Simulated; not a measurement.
# CH₅B (triplet): correlated methods under varied settings at distance B1–H4 along a hydrogen transfer = 1.458 Å

Aim: run CH₅B (triplet) at one geometry under a spread of methods and options, and see what each costs and gives.

Computed with an electronic-structure code, Gaussian basis. Level: the settings change from run to run.

10 further runs of the same task are left out: 2 for a mislabelled method, 7 that didn't finish, 1 set aside as unsound or not needed.

### 1 The system

The geometry derives from fragments relaxed apart (PBE0/def2-TZVP) and kept rigid, so it is no stationary point. A hydrogen atom is moved between rigid fragments.

7 atoms, charge 0, spin multiplicity 3.

Atoms are counted from 1 here; the program's logs count them from 0.

Bond lengths: B1–H2 1.193 Å, B1–H3 1.193 Å, H4–C5 1.134 Å, C5–H6 1.079 Å, C5–H7 1.079 Å. Angles: H2–B1–H3 120.0°, H4–C5–H6 112.6°, H4–C5–H7 112.6°, H6–C5–H7 134.8°.

### 2 MRCISD+Q(relaxed)(2,8)/STO-3G

Contents of in.yaml:

```yaml
crystal:
  periodic: [false, false, false]
  atoms:
    - {symbol: B, position_ang: [-1.344478, 0.000000, 0.000000]}
    - {symbol: H, position_ang: [-1.941212, 1.033571, 0.000000]}
    - {symbol: H, position_ang: [-1.941212, -1.033571, 0.000000]}
    - {symbol: H, position_ang: [0.113522, 0.000000, 0.000000]}
    - {symbol: C, position_ang: [1.247522, 0.000000, 0.000000]}
    - {symbol: H, position_ang: [1.661990, 0.000000, 0.996161]}
    - {symbol: H, position_ang: [1.661990, 0.000000, -0.996161]}
basis:
  gaussian: {orbitals: STO-3G}
magnetization: {spin_polarized: false, initial_magnetization: 2}
correlation: {method: fic_mrcisd_q_relaxed, electrons: valence, active_space: {window: {electrons: 2, orbitals: 8}, states: [{multiplicity: 3, weights: [0.5, 1, 1]}], root: 0}}
```

On the command line:

```sh
$ dft run in.yaml --threads 1 --pin off --events-out ev --progress --plain --max-ram 2393MiB
```

The log of the run, cut to the lines that bear on the results:

```text
Functional definition: HF
  name "HF"
  cite "Fock, Z. Phys. 61, 126 (1930) doi:10.1007/BF01340294"
  parent pbe
[...]
243 factors; integrals over basis functions are off by at most 1.9e-8 eV
[...]
mean field -1753.42940762 eV, -64.4373422128 hartree, gradient 4.7e-6 eV, S^2 2.000000; 5 other end points of the search recorded, 0 dependent functions left out
reference -1753.42940762 eV, -64.4373422128 hartree; 9, 7 occupied and 6, 8 virtual orbitals, 243 factors
state -1753.03324651 eV, -64.4227835607 hartree
state -1752.01901454 eV, -64.3855112231 hartree
state -1746.10745469 eV, -64.1682654057 hartree
contracted CI cycle   1: correlation 0.00000000 eV, 0.0000000000 hartree, residual 1.19e1 eV
contracted CI cycle   2: correlation -2.97984646 eV, -0.1095073377 hartree, residual 2.74e0 eV
contracted CI cycle   3: correlation -3.13818352 eV, -0.1153261171 hartree, residual 7.67e-1 eV
contracted CI cycle   4: correlation -3.15202512 eV, -0.1158347866 hartree, residual 1.94e-1 eV
contracted CI cycle   5: correlation -3.15292568 eV, -0.1158678818 hartree, residual 5.37e-2 eV
contracted CI cycle   6: correlation -3.15299502 eV, -0.1158704297 hartree, residual 1.52e-2 eV
contracted CI cycle   7: correlation -3.15300021 eV, -0.1158706204 hartree, residual 4.80e-3 eV
contracted CI cycle   8: correlation -3.15300074 eV, -0.1158706402 hartree, residual 1.62e-3 eV
[...]
contracted CI cycle   7: correlation -3.12651717 eV, -0.1148973867 hartree, residual 3.42e-3 eV
contracted CI cycle   8: correlation -3.12651747 eV, -0.1148973976 hartree, residual 9.98e-4 eV
contracted CI cycle   9: correlation -3.12651749 eV, -0.1148973986 hartree, residual 2.85e-4 eV
state -1752.01901454 eV, -64.3855112231 hartree; corrected -1755.40294295 eV, -64.5098682984 hartree
contracted CI cycle   1: correlation 0.00000000 eV, 0.0000000000 hartree, residual 1.22e1 eV
contracted CI cycle   2: correlation -2.95607047 eV, -0.1086335859 hartree, residual 3.55e0 eV
contracted CI cycle   3: correlation -3.23812623 eV, -0.1189989440 hartree, residual 8.72e-1 eV
contracted CI cycle   4: correlation -3.26275037 eV, -0.1199038647 hartree, residual 2.76e-1 eV
contracted CI cycle   5: correlation -3.26714583 eV, -0.1200653945 hartree, residual 2.05e-1 eV
contracted CI cycle   6: correlation -3.26868134 eV, -0.1201218238 hartree, residual 1.14e-1 eV
contracted CI cycle   7: correlation -3.26902454 eV, -0.1201344360 hartree, residual 4.71e-2 eV
contracted CI cycle   8: correlation -3.26909870 eV, -0.1201371614 hartree, residual 1.69e-2 eV
contracted CI cycle   9: correlation -3.26910626 eV, -0.1201374391 hartree, residual 6.14e-3 eV
contracted CI cycle  10: correlation -3.26910740 eV, -0.1201374810 hartree, residual 2.95e-3 eV
contracted CI cycle  11: correlation -3.26910768 eV, -0.1201374912 hartree, residual 1.31e-3 eV
contracted CI cycle  12: correlation -3.26910773 eV, -0.1201374931 hartree, residual 4.94e-4 eV
state -1746.10745469 eV, -64.1682654057 hartree; corrected -1749.72629413 eV, -64.3012553024 hartree
Total energy: -1756.45833267 eV, -64.5486531553 hartree
```

It took 2 s on 1 thread of Arm Neoverse V1, shared host.

From the report: 16 determinants; active occupations (of the averaged states) 0.80, 0.60, 0.59, 0.01, 0.00, 0.00, 0.00, 0.00.

### 3 HF/def2-mTZVP

Edit in.yaml of step 2 so:

```diff
@@ -11,4 +11,5 @@
 basis:
-  gaussian: {orbitals: STO-3G}
-magnetization: {spin_polarized: false, initial_magnetization: 2}
-correlation: {method: fic_mrcisd_q_relaxed, electrons: valence, active_space: {window: {electrons: 2, orbitals: 8}, states: [{multiplicity: 3, weights: [0.5, 1, 1]}], root: 0}}
+  gaussian: {orbitals: def2-mTZVP}
+magnetization: {spin_polarized: true, initial_magnetization: 2}
+hamiltonian: {xc: hf}
+output: {orbitals: {seedname: orbitals}}
```

The command is unchanged.

The log of the run:

```text
Functional definition: HF
  name "HF"
  cite "Fock, Z. Phys. 61, 126 (1930) doi:10.1007/BF01340294"
  parent pbe
  exchange = exact_x
  correlation = 0
531 factors; integrals over basis functions are off by at most 1.2e-3 eV
mean field evaluation 1: about -1774.5529 eV, gradient 1.4e1 eV
mean field evaluation 2: about -1774.5520 eV, gradient 1.4e1 eV
mean field evaluation 4: about -1776.1799 eV, gradient 2.1e0 eV
mean field evaluation 8: about -1776.2359 eV, gradient 9.6e-4 eV
mean field evaluation 16: about -1775.9983 eV, gradient 6.3e-1 eV
mean field evaluation 32: about -1775.7070 eV, gradient 7.4e-1 eV
mean field -1776.23592893 eV, -65.2754664121 hartree, gradient 1.9e-5 eV, S^2 2.029582; 3 other end points of the search recorded, 0 dependent functions left out
reference -1776.23592893 eV, -65.2754664121 hartree; 9, 7 occupied and 44, 46 virtual orbitals, 531 factors
Total energy: -1776.23592893 eV, -65.2754664121 hartree
```

Wall time 0.57 s (1 thread of Arm Neoverse V1, shared host).

From the report: ⟨S²⟩ of the determinant 2.030 (pure triplet: 2.00).

(Part 1 of 2 ends here.)
